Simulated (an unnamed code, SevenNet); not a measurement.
Ladder of methods for the bulk modulus of zinc-blende AlSb

Reference value: 58.2 GPa (measured, temperature not stated, not corrected to a static lattice; as tabulated in Toher et al. (2017), arXiv:1611.05714).

```json
[
 {"level (code)": "SevenNet-0", "value (GPa)": "49.9", "cell (Å³/atom)": "30.23"},
 {"level (code)": "PBE (unnamed code)", "value (GPa)": "…", "cell (Å³/atom)": "30.15"},
 {"level (code)": "PBEsol-D3(BJ) (unnamed code)", "value (GPa)": "57.9", "cell (Å³/atom)": "28.30"},
 {"level (code)": "r²SCAN (unnamed code)", "value (GPa)": "55.7", "cell (Å³/atom)": "29.46"},
 {"level (code)": "r²SCAN0 (unnamed code)", "value (GPa)": "60.3", "cell (Å³/atom)": "28.98"}
]
```

Task: Fill in the missing entries.

Result: 
- PBE (unnamed code), value (GPa): 49.3

Differences against the reference: SevenNet-0 -14.3 %, PBE -15.3 %, PBEsol-D3(BJ) -0.5 %, r²SCAN -4.3 %, r²SCAN0 +3.6 %.

The reference's temperature isn't stated, so close values are not ranked against it.

The reference isn't brought to a static lattice, while the calculations are for one, so the differences are not the levels' errors alone. A static lattice is as a rule stiffer than a warm one, by over a tenth in soft solids.  Each level is taken at its own relaxed cell. Cutoffs and k meshes differ between the levels. The unnamed code's density-functional and Hartree–Fock values are scalar-relativistic unless marked +SOC, with PAW data made under PBE.

Machine-learned potentials (SevenNet-0) are trained on DFT data: a solid inside that data is no test of them.

Differences are worked out from the printed values.
